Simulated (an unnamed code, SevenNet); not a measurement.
## How well does each level of theory give the enthalpy of formation of zinc-blende InAs?

Reference value: -0.31 eV/atom (measured, 298 K, not corrected to a static lattice; as tabulated in Zhang et al. (2018), doi:10.1038/s41524-018-0065-z).

**Question.** What do SevenNet-l3i5, LDA, PBE, PBEsol, RPBE, PBE-D3(BJ), PBE-D4, r²SCAN, r²SCAN+rVV10, HSE06, r²SCAN0, Hartree–Fock give, and how far is each from the reference?

**Answer.** 
```csv
level (code),value (eV/atom),difference (eV/atom)
SevenNet-l3i5,-0.230,+0.080
LDA (unnamed code),-0.205,+0.105
PBE (unnamed code),-0.243,+0.067
PBEsol (unnamed code),-0.198,+0.112
RPBE (unnamed code),-0.231,+0.079
PBE-D3(BJ) (unnamed code),-0.175,+0.135
PBE-D4 (unnamed code),-0.173,+0.137
r²SCAN (unnamed code),-0.388,-0.078
r²SCAN+rVV10 (unnamed code),-0.360,-0.050
HSE06 (unnamed code),-0.347,-0.037
r²SCAN0 (unnamed code),-0.464,-0.154
Hartree–Fock (unnamed code),-0.827,-0.517
```

Once the reference is moved by up to 0.030 eV/atom (a margin picked here for doubts on the reference and the settings, and for temperature and zero-point motion) and values within 0.010 eV/atom count as equal, the nearest can be HSE06 (-0.037 eV/atom) or PBE (+0.067 eV/atom). Among them Hartree–Fock (-0.517 eV/atom) misses by most.

The measured value isn't corrected to a static lattice, so vibrations enter the comparison.  Density-functional levels without +SOC have no spin–orbit coupling, which shifts binding energies of heavy elements. RPBE: the cell is over a tenth larger than the published one: the level's own overestimate first of all, though another phase or state, or a fault of the published cell, is possible. RPBE and r²SCAN0: the arsenic that serves as reference relaxed to layers pulled far apart (c of 21.3 and 15.7 Å, well above the measured length), with a gap where real arsenic is a semimetal, so these two enthalpies rest on a wrong arsenic structure. HSE06: exact exchange on metals is sensitive to the k mesh and can open a false gap. HSE06: the run warned that the count of filled bands differs between k points. Each level is taken at its own relaxed cell. Cutoffs and k meshes differ between the levels. The unnamed code's density-functional and Hartree–Fock values are scalar-relativistic unless marked +SOC, with PAW data made under PBE.

Machine-learned potentials (SevenNet-l3i5) are trained on DFT data: a solid inside that data is no test of them.

Differences are worked out from the printed values.

The unnamed code is an electronic-structure program.
